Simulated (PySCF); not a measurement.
# H2O (water): r2SCAN/6-31G

What is the vertical ionisation energy of H2O (water) at r2SCAN/6-31G? The job is set up through a Python script.

The calculation is run with PySCF 2.14.0.

8 further runs of the same task are left out: 8 set aside as unsound or not needed.

**Measured values to compare with.**

NIST CCCBDB quotes, for the gas: dipole moment 1.85 D.

The results are compared with them further down.

## (1) The structure to begin with

H2O: 3 atoms, total charge 0, spin state singlet. As SMILES, `O`. The shape is that of a PBE0-D4/def2-TZVP optimisation.

Bond lengths: O1–H2 0.960 Å, O1–H3 0.960 Å. Angles: H2–O1–H3 105.1°.

## (2) A single-point energy at r2SCAN/6-31G

Contents of run.py:

```python
# O
from pyscf import gto, dft

mol = gto.M(
    atom='''
O       -0.302700       0.200200      -0.140600
H        0.466500       0.548400       0.315300
H       -0.163800      -0.748600      -0.174700
''',
    basis='6-31g',
    verbose=3,
    max_memory=1860,
)

mf = dft.RKS(mol, xc='r2scan')
mf.grids.level = 5
mf.conv_tol = 1e-10
mf.kernel()
if not mf.converged:
    mf = mf.newton().run(mf.mo_coeff, mf.mo_occ)

energy = mf.e_tot
print('Final energy', energy)
```

Started as:

```console
$ OMP_NUM_THREADS=1 python run.py
```

The log of the run:

```text
converged SCF energy = -76.3429981344586
Final energy -76.34299813445861
```

Run time: 1.4 s. Hardware: 1 thread of Intel Xeon Platinum 8375C at 2.90GHz (Ice Lake), shared host; peak memory 0.16 GiB.

## (3) The doublet cation at the same level

Contents of job.py:

```python
from pyscf import gto, dft

mol = gto.Mole()
mol.atom = '''
O     -0.572020     0.378323    -0.265695
H      0.881557     1.036326     0.595831
H     -0.309537    -1.414649    -0.330135
'''
mol.basis = '6-31g'
mol.spin = 1
mol.unit = 'bohr'
mol.verbose = 3
mol.charge = 1
mol.max_memory = 1860
mol.build()

mf = dft.UKS(mol, xc='r2scan')
mf.grids.level = 5
mf.conv_tol = 1e-10
mf.kernel()
if not mf.converged:
    mf = mf.newton().run(mf.mo_coeff, mf.mo_occ)

e_final = mf.e_tot
print(f'total energy: {e_final:.8f} hartree')
```

Started as:

```console
$ OMP_NUM_THREADS=1 python job.py
```

The log of the run:

```text
converged SCF energy = -75.8900967851299  <S^2> = 0.75228227  2S+1 = 2.002281
total energy: -75.89009679 hartree
```

It took 2.5 s on 1 thread of Intel Xeon Platinum 8375C at 2.90GHz (Ice Lake), shared host; peak memory 0.17 GiB.

## (4) What came out

Level: r2SCAN/6-31G.

| quantity | value |
| --- | --- |
| singlet H2O: total energy | -76.34300 Eh |
| singlet H2O: dipole moment | 2.50 D |
| singlet H2O: HOMO energy | -6.77 eV |
| singlet H2O: LUMO energy | 1.86 eV |
| singlet H2O: HOMO–LUMO gap | 8.62 eV |
| doublet cation: total energy | -75.89010 Eh |
| doublet cation: HOMO energy (highest over α and β) | -21.26 eV |
| doublet cation: LUMO energy (lowest over α and β) | -17.39 eV |
| doublet cation: ⟨S²⟩ | 0.752 |
| vertical ionisation energy (to the doublet cation) | 12.324 eV |

Removing an electron at fixed nuclei costs 12.32 eV (1189 kJ/mol). −ε(HOMO) before ionisation, 6.77 eV, is 5.56 eV below this ionisation energy. Mulliken charges (singlet H2O) run from -0.74 on O1 to +0.37 on H2. At r2SCAN/6-31G: The measured dipole moment is 1.85 D (NIST CCCBDB); the computed value is 0.65 D (35 %) too high.
